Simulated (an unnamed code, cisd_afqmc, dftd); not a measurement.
System: CH$_{3}$S, charge 0, doublet. CH3S (SMILES C[S], doublet).
B3LYP-D3(BJ)/def2-TZVP minimum from the unnamed code:
```xyz
5

C     -0.0139     1.1056     0.0124
S      0.0013    -0.6916    -0.0079
H      1.0336     1.4242     0.0401
H     -0.5062     1.4939     0.9033
H     -0.4650     1.5146    -0.8909
```
Charge 0, spin multiplicity 2.

Wanted: enthalpy of formation at 298 K (by atomisation, with harmonic B3LYP-D3(BJ) thermal terms and the atoms' measured values of the G2/97 table; no spin-orbit terms), in kcal/mol. Open shells are spin-unrestricted; no spin-orbit coupling. Correlated methods leave the cores frozen. Rows without X2C or -DK are non-relativistic. AFQMC/CISD: phaseless, guided by CISD from CCSD amplitudes; bars are statistical, one sigma. Outlying blocks are dropped, and bars are widened where a walk drifts. Over all cases where full CI ran beside it in this data, AFQMC minus full CI had a median of +0.1 mEh and passed +0.4 mEh in a tenth of the cases. CBS(X,Y): correlation extrapolated as X^-3, Hartree-Fock from the larger set (Q,5: extrapolated as (X+1)exp(-9√X)). A bracket is a step between two methods taken in the basis named. The functionals are non-relativistic, so their misses hold any scalar relativity. 'core' is core correlation in cc-pwCVTZ (1s frozen past Ne), 'X2C' scalar relativity in cc-pVTZ-DK, both at CCSD(T). Where a partner has so few electrons that a lower coupled-cluster level is exact, that level stands in.

Measured: 29.8 kcal/mol, 124.7 kJ/mol (G2/97 table in ASE (Curtiss et al.)); atomic spin-orbit terms, which the calculations lack, would raise the computed values.

| level | program | enthalpy of formation at 298 K (kcal/mol) | error against that value |
|---|---|---|---|
| PBE-D3(BJ)/def2-TZVPD | unnamed code + dftd3 | 20.5 | -9.3 |
| r2SCANh-D4/def2-TZVPD | unnamed code + dftd4 | 27.6 | -2.2 |
| MP2/aug-cc-pV(D+d)Z | unnamed code | 53.4 | 23.6 |
| MP2/cc-pV(D+d)Z | unnamed code | 57.7 | 27.9 |
| CCSD/aug-cc-pV(T+d)Z | unnamed code | 41.2 | 11.4 |
| CCSD/cc-pV(T+d)Z | unnamed code | 43.3 | 13.5 |
| CCSD(T)/CBS(cc-pV(T+d)Z,cc-pV(Q+d)Z) + core + X2C | unnamed code | 28.1 | -1.7 |
| CCSDT(Q)/cc-pV(D+d)Z | unnamed code | 58.0 | 28.2 |
| AFQMC/CISD/cc-pV(D+d)Z | cisd_afqmc | 58.2 ± 0.2 | 28.4 |
| AFQMC/CISD/cc-pV(T+d)Z | cisd_afqmc | 38.5 ± 0.2 | 8.7 |
| CCSD(T)/CBS(cc-pV(Q+d)Z,cc-pV(5+d)Z) + [AFQMC/CISD - CCSD(T)]/cc-pV(T+d)Z + core + X2C | unnamed code + cisd_afqmc | 28.2 ± 0.2 | -1.6 |
| CCSD(T)/CBS(cc-pV(Q+d)Z,cc-pV(5+d)Z) + [CCSDT(Q) - CCSD(T)]/cc-pV(D+d)Z + core + X2C | unnamed code | 28.1 | -1.7 |
